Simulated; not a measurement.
**How well does each level of theory give the band gap of skutterudite CoSb3?**

Reference value: 0.63 eV (measured, temperature not stated, no zero-point or thermal correction; as tabulated in Kim et al. (2020), doi:10.1038/s41597-020-00723-8).

Task: What do LDA+SOC, PBE+SOC, PBEsol+SOC, r²SCAN+SOC, HSE06+SOC give, and how far is each from the reference?

Result: 
| level (code) | value (eV) | difference (eV) |
|---|---|---|
| LDA+SOC | 0.11 (direct) | -0.52 |
| PBE+SOC | 0.21 (direct) | -0.42 |
| PBEsol+SOC | 0.19 (direct) | -0.44 |
| r²SCAN+SOC | 0.45 (direct) | -0.18 |
| HSE06+SOC | 0.55 (indirect) | -0.08 |

Once the reference is moved by up to 0.15 eV (a margin picked here for doubts on the reference and the settings, and for temperature and zero-point motion) and values within 0.03 eV count as equal, the nearest can be HSE06+SOC (-0.08 eV) or r²SCAN+SOC (-0.18 eV). Farthest off among them: LDA+SOC (-0.52 eV). Published measured gaps of CoSb3 scatter far more widely than this margin, so the order holds only for the reference chosen here.

Semilocal Kohn–Sham gaps run low as a rule, and all computed gaps are for a static lattice, while measured ones hold electron–phonon shifts unless said otherwise.  Values are at the measured cell (atoms relaxed with PBEsol). Cutoffs and k meshes differ between the levels. The HSE06 gap is read on its 4×4×4 mesh alone, so band edges between the mesh points could make it smaller. The program's density-functional and Hartree–Fock values are scalar-relativistic unless marked +SOC, with PAW data made under PBE.

Differences are worked out from the printed values.

The program is an electronic-structure code.
